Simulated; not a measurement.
# CH (doublet): PBE, r2SCAN, PBE0 over a scan of the distance C1–H2, cc-pVTZ, part 2 of 3

Gaussian basis; cc-pVTZ, all electrons in the functionals. The steps go on from the part before.

### 16 r2SCAN, 1.240 Å

in.yaml reads:

```yaml
crystal:
  periodic: [false, false, false]
  atoms:
    - {symbol: C, position_ang: [0.000000, 0.000000, 0.000000]}
    - {symbol: H, position_ang: [0.000000, 0.000000, 1.240000]}
basis:
  gaussian: {orbitals: cc-pVTZ}
magnetization: {spin_polarized: true, initial_magnetization: 1}
hamiltonian: {xc: {name: r2SCAN}}
```

On the command line:

```bash
$ dft run in.yaml --threads 1 --pin off --events-out ev --progress --plain --max-ram 2393MiB
```

The program printed (excerpt; [...] marks lines left out):

```text
Functional definition: r2SCAN
  name "r2SCAN"
  cite "Furness, Kaplan, Ning, Perdew & Sun, J. Phys. Chem. Lett. 11, 8208 (2020) doi:10.1021/acs.jpclett.0c02405"
  cite "Furness, Kaplan, Ning, Perdew & Sun, J. Phys. Chem. Lett. 11, 9248 (2020) doi:10.1021/acs.jpclett.0c03077"
  parent r2scan
[...]
224 factors; their error is unknown
[...]
mean field -1046.49410876 eV, -38.4579491576 hartree, gradient 1.4e-5 eV, S^2 1.026012; 6 other end points of the search recorded, 0 dependent functions left out
reference -1046.49411615 eV, -38.4579494295 hartree; 4, 3 occupied and 40, 41 virtual orbitals, 224 factors
Total energy: -1046.49411615 eV, -38.4579494295 hartree
```

Run time: 2.2 s. Hardware: 1 thread of Arm Neoverse V1, shared host.

From the report: ⟨S²⟩ of the determinant 1.026 (pure doublet: 0.75).

From 1.123 Å: +3.7 kcal/mol.

### 17 r2SCAN, 1.363 Å

in.yaml, as its differences from that of step 16:

```diff
@@ -4,3 +4,3 @@
     - {symbol: C, position_ang: [0.000000, 0.000000, 0.000000]}
-    - {symbol: H, position_ang: [0.000000, 0.000000, 1.240000]}
+    - {symbol: H, position_ang: [0.000000, 0.000000, 1.363000]}
 basis:
```

Launched as before.

The program printed (excerpt; [...] marks lines left out):

```text
Functional definition: r2SCAN
  name "r2SCAN"
  cite "Furness, Kaplan, Ning, Perdew & Sun, J. Phys. Chem. Lett. 11, 8208 (2020) doi:10.1021/acs.jpclett.0c02405"
  cite "Furness, Kaplan, Ning, Perdew & Sun, J. Phys. Chem. Lett. 11, 9248 (2020) doi:10.1021/acs.jpclett.0c03077"
  parent r2scan
[...]
224 factors; their error is unknown
[...]
mean field -1046.12498361 eV, -38.4443840588 hartree, gradient 4.0e-5 eV, S^2 0.977105; 5 other end points of the search recorded, 0 dependent functions left out
reference -1046.12499111 eV, -38.4443843343 hartree; 4, 3 occupied and 40, 41 virtual orbitals, 224 factors
Total energy: -1046.12499111 eV, -38.4443843343 hartree
```

Wall time 2.2 s (1 thread of Arm Neoverse V1, shared host).

From the report: ⟨S²⟩ of the determinant 0.977 (pure doublet: 0.75).

From 1.123 Å: +12.3 kcal/mol.

### 18 r2SCAN, 1.586 Å

in.yaml, as its differences from that of step 17:

```diff
@@ -4,3 +4,3 @@
     - {symbol: C, position_ang: [0.000000, 0.000000, 0.000000]}
-    - {symbol: H, position_ang: [0.000000, 0.000000, 1.363000]}
+    - {symbol: H, position_ang: [0.000000, 0.000000, 1.586000]}
 basis:
```

The command is unchanged.

The program printed (excerpt; [...] marks lines left out):

```text
Functional definition: r2SCAN
  name "r2SCAN"
  cite "Furness, Kaplan, Ning, Perdew & Sun, J. Phys. Chem. Lett. 11, 8208 (2020) doi:10.1021/acs.jpclett.0c02405"
  cite "Furness, Kaplan, Ning, Perdew & Sun, J. Phys. Chem. Lett. 11, 9248 (2020) doi:10.1021/acs.jpclett.0c03077"
  parent r2scan
[...]
224 factors; their error is unknown
[...]
mean field -1045.28985939 eV, -38.4136938097 hartree, gradient 1.1e-5 eV, S^2 0.914608; 5 other end points of the search recorded, 0 dependent functions left out
reference -1045.28986707 eV, -38.4136940919 hartree; 4, 3 occupied and 40, 41 virtual orbitals, 224 factors
Total energy: -1045.28986707 eV, -38.4136940919 hartree
```

Wall time 2.3 s (1 thread of Arm Neoverse V1, shared host).

From the report: ⟨S²⟩ of the determinant 0.915 (pure doublet: 0.75).

From 1.123 Å: +31.5 kcal/mol.

### 19 r2SCAN, 1.806 Å

in.yaml reads:

```yaml
crystal:
  periodic: [false, false, false]
  atoms:
    - {symbol: C, position_ang: [0.000000, 0.000000, 0.000000]}
    - {symbol: H, position_ang: [0.000000, 0.000000, 1.806000]}
basis:
  gaussian: {orbitals: cc-pVTZ}
magnetization: {spin_polarized: true, initial_magnetization: 1}
hamiltonian: {xc: {name: r2SCAN}}
output: {forces: true}
```

Launched as before.

The program printed (excerpt; [...] marks lines left out):

```text
Functional definition: r2SCAN
  name "r2SCAN"
  cite "Furness, Kaplan, Ning, Perdew & Sun, J. Phys. Chem. Lett. 11, 8208 (2020) doi:10.1021/acs.jpclett.0c02405"
  cite "Furness, Kaplan, Ning, Perdew & Sun, J. Phys. Chem. Lett. 11, 9248 (2020) doi:10.1021/acs.jpclett.0c03077"
  parent r2scan
[...]
224 factors; their error is unknown
[...]
mean field -1044.49641883 eV, -38.3845354070 hartree, gradient 2.0e-5 eV, S^2 0.946758; 8 other end points of the search recorded, 0 dependent functions left out
[...]
reference -1044.49642690 eV, -38.3845357034 hartree; 4, 3 occupied and 40, 41 virtual orbitals, 224 factors
Total energy: -1044.49642690 eV, -38.3845357034 hartree
Atom 0 at     0.000000     0.000000     0.000000 Å, force     0.000000    -0.000000     3.262195 eV/Å
Atom 1 at     0.000000     0.000000     1.806000 Å, force    -0.000000     0.000000    -3.262195 eV/Å
Dipole moment:    -0.005980    -0.000000     0.016192 e Å
```

Run time: 3.5 s. Hardware: 1 thread of Arm Neoverse V1, shared host.

From the report: ⟨S²⟩ of the determinant 0.947 (pure doublet: 0.75).

From 1.123 Å: +49.8 kcal/mol.

### 20 r2SCAN, 2.074 Å

in.yaml reads:

```yaml
crystal:
  periodic: [false, false, false]
  atoms:
    - {symbol: C, position_ang: [0.000000, 0.000000, 0.000000]}
    - {symbol: H, position_ang: [0.000000, 0.000000, 2.074000]}
basis:
  gaussian: {orbitals: cc-pVTZ}
magnetization: {spin_polarized: true, initial_magnetization: 1}
hamiltonian: {xc: {name: r2SCAN}}
```

Same command.

The program printed (excerpt; [...] marks lines left out):

```text
Functional definition: r2SCAN
  name "r2SCAN"
  cite "Furness, Kaplan, Ning, Perdew & Sun, J. Phys. Chem. Lett. 11, 8208 (2020) doi:10.1021/acs.jpclett.0c02405"
  cite "Furness, Kaplan, Ning, Perdew & Sun, J. Phys. Chem. Lett. 11, 9248 (2020) doi:10.1021/acs.jpclett.0c03077"
  parent r2scan
[...]
224 factors; their error is unknown
[...]
mean field -1043.83098528 eV, -38.3600811749 hartree, gradient 9.6e-6 eV, S^2 1.220606; 6 other end points of the search recorded, 0 dependent functions left out
reference -1043.83099427 eV, -38.3600815052 hartree; 4, 3 occupied and 40, 41 virtual orbitals, 224 factors
Total energy: -1043.83099427 eV, -38.3600815052 hartree
```

It took 2.5 s on 1 thread of Arm Neoverse V1, shared host.

From the report: ⟨S²⟩ of the determinant 1.221 (pure doublet: 0.75).

From 1.123 Å: +65.2 kcal/mol.

### 21 r2SCAN, 2.414 Å

in.yaml reads:

```yaml
crystal:
  periodic: [false, false, false]
  atoms:
    - {symbol: C, position_ang: [0.000000, 0.000000, 0.000000]}
    - {symbol: H, position_ang: [0.000000, 0.000000, 2.414000]}
basis:
  gaussian: {orbitals: cc-pVTZ}
magnetization: {spin_polarized: true, initial_magnetization: 1}
hamiltonian: {xc: {name: r2SCAN}}
output: {forces: true}
```

Launched as before.

The program printed (excerpt; [...] marks lines left out):

```text
Functional definition: r2SCAN
  name "r2SCAN"
  cite "Furness, Kaplan, Ning, Perdew & Sun, J. Phys. Chem. Lett. 11, 8208 (2020) doi:10.1021/acs.jpclett.0c02405"
  cite "Furness, Kaplan, Ning, Perdew & Sun, J. Phys. Chem. Lett. 11, 9248 (2020) doi:10.1021/acs.jpclett.0c03077"
  parent r2scan
[...]
224 factors; their error is unknown
[...]
mean field -1043.41813943 eV, -38.3449093697 hartree, gradient 8.8e-6 eV, S^2 1.497134; 12 other end points of the search recorded, 0 dependent functions left out
[...]
reference -1043.41814916 eV, -38.3449097276 hartree; 4, 3 occupied and 40, 41 virtual orbitals, 224 factors
Total energy: -1043.41814916 eV, -38.3449097276 hartree
Atom 0 at     0.000000     0.000000     0.000000 Å, force    -0.000000     0.000000     0.813713 eV/Å
Atom 1 at     0.000000     0.000000     2.414000 Å, force     0.000000    -0.000000    -0.813713 eV/Å
Dipole moment:     0.000000     0.000000    -0.076584 e Å
```

Wall time 4.8 s (1 thread of Arm Neoverse V1, shared host).

From the report: ⟨S²⟩ of the determinant 1.497 (pure doublet: 0.75). The determinant is far from a pure spin state, so its energy mixes those of several spin states (harmless only where they are near-degenerate, as at dissociation).

From 1.123 Å: +74.7 kcal/mol.

### 22 r2SCAN, 2.963 Å

in.yaml, as its differences from that of step 21:

```diff
@@ -4,3 +4,3 @@
     - {symbol: C, position_ang: [0.000000, 0.000000, 0.000000]}
-    - {symbol: H, position_ang: [0.000000, 0.000000, 2.414000]}
+    - {symbol: H, position_ang: [0.000000, 0.000000, 2.963000]}
 basis:
```

The command is unchanged.

The program printed (excerpt; [...] marks lines left out):

```text
Functional definition: r2SCAN
  name "r2SCAN"
  cite "Furness, Kaplan, Ning, Perdew & Sun, J. Phys. Chem. Lett. 11, 8208 (2020) doi:10.1021/acs.jpclett.0c02405"
  cite "Furness, Kaplan, Ning, Perdew & Sun, J. Phys. Chem. Lett. 11, 9248 (2020) doi:10.1021/acs.jpclett.0c03077"
  parent r2scan
[...]
224 factors; their error is unknown
[...]
mean field -1043.16447388 eV, -38.3355873330 hartree, gradient 3.1e-6 eV, S^2 1.688151; 12 other end points of the search recorded, 0 dependent functions left out
[...]
reference -1043.16448440 eV, -38.3355877194 hartree; 4, 3 occupied and 40, 41 virtual orbitals, 224 factors
Total energy: -1043.16448440 eV, -38.3355877194 hartree
Atom 0 at     0.000000     0.000000     0.000000 Å, force     0.000000    -0.000000     0.229037 eV/Å
Atom 1 at     0.000000     0.000000     2.963000 Å, force    -0.000000     0.000000    -0.229037 eV/Å
Dipole moment:    -0.000000    -0.000000    -0.049143 e Å
```

Wall time 4.9 s (1 thread of Arm Neoverse V1, shared host).

From the report: ⟨S²⟩ of the determinant 1.688 (pure doublet: 0.75). The determinant is far from a pure spin state, so its energy mixes those of several spin states (harmless only where they are near-degenerate, as at dissociation).

From 1.123 Å: +80.5 kcal/mol.

### 23 r2SCAN, 3.880 Å

in.yaml reads:

```yaml
crystal:
  periodic: [false, false, false]
  atoms:
    - {symbol: C, position_ang: [0.000000, 0.000000, 0.000000]}
    - {symbol: H, position_ang: [0.000000, 0.000000, 3.880000]}
basis:
  gaussian: {orbitals: cc-pVTZ}
magnetization: {spin_polarized: true, initial_magnetization: 1}
hamiltonian: {xc: {name: r2SCAN}}
```

The command is unchanged.

The program printed (excerpt; [...] marks lines left out):

```text
Functional definition: r2SCAN
  name "r2SCAN"
  cite "Furness, Kaplan, Ning, Perdew & Sun, J. Phys. Chem. Lett. 11, 8208 (2020) doi:10.1021/acs.jpclett.0c02405"
  cite "Furness, Kaplan, Ning, Perdew & Sun, J. Phys. Chem. Lett. 11, 9248 (2020) doi:10.1021/acs.jpclett.0c03077"
  parent r2scan
[...]
224 factors; their error is unknown
[...]
mean field -1043.07912528 eV, -38.3324508295 hartree, gradient 6.8e-6 eV, S^2 1.751194; 12 other end points of the search recorded, 0 dependent functions left out
reference -1043.07913700 eV, -38.3324512601 hartree; 4, 3 occupied and 40, 41 virtual orbitals, 224 factors
Total energy: -1043.07913700 eV, -38.3324512601 hartree
```

It took 9 s on 1 thread of Arm Neoverse V1, shared host.

From the report: ⟨S²⟩ of the determinant 1.751 (pure doublet: 0.75). The determinant is far from a pure spin state, so its energy mixes those of several spin states (harmless only where they are near-degenerate, as at dissociation).

From 1.123 Å: +82.5 kcal/mol.

### 24 PBE0, 0.916 Å

in.yaml reads:

```yaml
crystal:
  periodic: [false, false, false]
  atoms:
    - {symbol: C, position_ang: [0.000000, 0.000000, 0.000000]}
    - {symbol: H, position_ang: [0.000000, 0.000000, 0.916000]}
basis:
  gaussian: {orbitals: cc-pVTZ}
magnetization: {spin_polarized: true, initial_magnetization: 1}
hamiltonian: {xc: {name: PBE0}}
output: {orbitals: {seedname: orbitals}}
```

The command is unchanged.

The program printed (excerpt; [...] marks lines left out):

```text
Functional definition: PBE0
  name "PBE0"
  cite "Adamo & Barone, J. Chem. Phys. 110, 6158 (1999) doi:10.1063/1.478522"
  cite "Perdew, Burke & Ernzerhof, Phys. Rev. Lett. 77, 3865 (1996) doi:10.1103/PhysRevLett.77.3865"
  parent pbe
[...]
233 factors; their error is unknown
[...]
mean field -1045.02656284 eV, -38.4040178400 hartree, gradient 2.2e-5 eV, S^2 0.992469; 4 other end points of the search recorded, 0 dependent functions left out
reference -1045.02657971 eV, -38.4040184597 hartree; 4, 3 occupied and 40, 41 virtual orbitals, 233 factors
Total energy: -1045.02657971 eV, -38.4040184597 hartree
```

It took 0.9 s on 1 thread of Arm Neoverse V1, shared host.

From the report: ⟨S²⟩ of the determinant 0.992 (pure doublet: 0.75).

### 25 PBE0, 0.986 Å

in.yaml, as its differences from that of step 24:

```diff
@@ -4,3 +4,3 @@
     - {symbol: C, position_ang: [0.000000, 0.000000, 0.000000]}
-    - {symbol: H, position_ang: [0.000000, 0.000000, 0.916000]}
+    - {symbol: H, position_ang: [0.000000, 0.000000, 0.986000]}
 basis:
```

The command is unchanged.

The program printed (excerpt; [...] marks lines left out):

```text
Functional definition: PBE0
  name "PBE0"
  cite "Adamo & Barone, J. Chem. Phys. 110, 6158 (1999) doi:10.1063/1.478522"
  cite "Perdew, Burke & Ernzerhof, Phys. Rev. Lett. 77, 3865 (1996) doi:10.1103/PhysRevLett.77.3865"
  parent pbe
[...]
233 factors; their error is unknown
[...]
mean field -1045.59566140 eV, -38.4249318262 hartree, gradient 1.4e-5 eV, S^2 0.961696; 4 other end points of the search recorded, 0 dependent functions left out
reference -1045.59567837 eV, -38.4249324500 hartree; 4, 3 occupied and 40, 41 virtual orbitals, 233 factors
Total energy: -1045.59567837 eV, -38.4249324500 hartree
```

Run time: 0.9 s. Hardware: 1 thread of Arm Neoverse V1, shared host.

From the report: ⟨S²⟩ of the determinant 0.962 (pure doublet: 0.75).

### 26 PBE0, 1.123 Å

in.yaml reads:

```yaml
crystal:
  periodic: [false, false, false]
  atoms:
    - {symbol: C, position_ang: [0.000000, 0.000000, 0.000000]}
    - {symbol: H, position_ang: [0.000000, 0.000000, 1.122532]}
basis:
  gaussian: {orbitals: cc-pVTZ}
magnetization: {spin_polarized: true, initial_magnetization: 1}
hamiltonian: {xc: {name: PBE0}}
output: {forces: true, orbitals: {seedname: orbitals}}
```

Same command.

The program printed (excerpt; [...] marks lines left out):

```text
Functional definition: PBE0
  name "PBE0"
  cite "Adamo & Barone, J. Chem. Phys. 110, 6158 (1999) doi:10.1063/1.478522"
  cite "Perdew, Burke & Ernzerhof, Phys. Rev. Lett. 77, 3865 (1996) doi:10.1103/PhysRevLett.77.3865"
  parent pbe
[...]
233 factors; their error is unknown
[...]
mean field -1045.93724845 eV, -38.4374849187 hartree, gradient 4.9e-6 eV, S^2 0.894309; 4 other end points of the search recorded, 0 dependent functions left out
[...]
reference -1045.93726638 eV, -38.4374855778 hartree; 4, 3 occupied and 40, 41 virtual orbitals, 233 factors
Total energy: -1045.93726638 eV, -38.4374855778 hartree
Atom 0 at     0.000000     0.000000     0.000000 Å, force     0.000000     0.000000    -0.004854 eV/Å
Atom 1 at     0.000000     0.000000     1.122532 Å, force    -0.000000    -0.000000     0.004854 eV/Å
Dipole moment:     0.000000    -0.009589     0.297661 e Å
```

It took 0.99 s on 1 thread of Arm Neoverse V1, shared host.

From the report: ⟨S²⟩ of the determinant 0.894 (pure doublet: 0.75).

### 27 PBE0, 1.240 Å

in.yaml reads:

```yaml
crystal:
  periodic: [false, false, false]
  atoms:
    - {symbol: C, position_ang: [0.000000, 0.000000, 0.000000]}
    - {symbol: H, position_ang: [0.000000, 0.000000, 1.240000]}
basis:
  gaussian: {orbitals: cc-pVTZ}
magnetization: {spin_polarized: true, initial_magnetization: 1}
hamiltonian: {xc: {name: PBE0}}
output: {orbitals: {seedname: orbitals}}
```

Same command.

The program printed (excerpt; [...] marks lines left out):

```text
Functional definition: PBE0
  name "PBE0"
  cite "Adamo & Barone, J. Chem. Phys. 110, 6158 (1999) doi:10.1063/1.478522"
  cite "Perdew, Burke & Ernzerhof, Phys. Rev. Lett. 77, 3865 (1996) doi:10.1103/PhysRevLett.77.3865"
  parent pbe
[...]
233 factors; their error is unknown
[...]
mean field -1045.78416030 eV, -38.4318590331 hartree, gradient 1.3e-5 eV, S^2 0.833591; 4 other end points of the search recorded, 0 dependent functions left out
reference -1045.78417914 eV, -38.4318597255 hartree; 4, 3 occupied and 40, 41 virtual orbitals, 233 factors
Total energy: -1045.78417914 eV, -38.4318597255 hartree
```

Run time: 1 s. Hardware: 1 thread of Arm Neoverse V1, shared host.

From the report: ⟨S²⟩ of the determinant 0.834 (pure doublet: 0.75).

From 1.123 Å: +3.5 kcal/mol.

### 28 PBE0, 1.363 Å

in.yaml, as its differences from that of step 27:

```diff
@@ -4,3 +4,3 @@
     - {symbol: C, position_ang: [0.000000, 0.000000, 0.000000]}
-    - {symbol: H, position_ang: [0.000000, 0.000000, 1.240000]}
+    - {symbol: H, position_ang: [0.000000, 0.000000, 1.363000]}
 basis:
```

Launched as before.

The program printed (excerpt; [...] marks lines left out):

```text
Functional definition: PBE0
  name "PBE0"
  cite "Adamo & Barone, J. Chem. Phys. 110, 6158 (1999) doi:10.1063/1.478522"
  cite "Perdew, Burke & Ernzerhof, Phys. Rev. Lett. 77, 3865 (1996) doi:10.1103/PhysRevLett.77.3865"
  parent pbe
[...]
233 factors; their error is unknown
[...]
mean field -1045.41678533 eV, -38.4183582518 hartree, gradient 4.4e-6 eV, S^2 0.774681; 4 other end points of the search recorded, 0 dependent functions left out
reference -1045.41680458 eV, -38.4183589593 hartree; 4, 3 occupied and 40, 41 virtual orbitals, 233 factors
Total energy: -1045.41680458 eV, -38.4183589593 hartree
```

It took 1.1 s on 1 thread of Arm Neoverse V1, shared host.

From the report: ⟨S²⟩ of the determinant 0.775 (pure doublet: 0.75).

From 1.123 Å: +12.0 kcal/mol.

(Part 2 of 3 ends here.)
